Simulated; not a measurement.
In the unnamed program at the PBEsol level (PAW), AlCo in the CsCl type structure (Pm-3m) relaxes to a = 2.823 Å. Its formation energy from the elements is -59 kJ/mol of atoms, with no fitted shifts.

Electronic character: metallic (no gap). The magnetic state found is non-magnetic (starting moments vanished).

An equation-of-state fit gives a bulk modulus of 194 GPa. The relaxed-ion elastic constants in GPa are C11 = 304, C12 = 138, C44 = 153. The elastic constants imply a Debye temperature near 640 K.

Measured, for comparison: a (Å) 2.861 [room temperature; as given in arXiv:1910.09660] against 2.823; B₀ (GPa) 162 [room temperature; as given in arXiv:1910.09660] against 194; ΔH_f (eV/atom) -0.54 [room temperature; 298 K; as given in Amanda Wang, Ryan Kingsbury, Matthew McDermott et al., Scientific Reports (2021), doi:10.1038/s41598-021-94550-5] against -0.62. The calculation is for a static lattice.

Symmetry was held in the PBEsol relaxation. The workflow began spin-polarised and lost its moments. As this level gives no gap, shear constants depend on the k-mesh and smearing (Fermi–Dirac, 0.1 eV here). The references are the lowest solids computed at this level, not always the standard phases.

Potentials: the later of the program's two PAW sets.
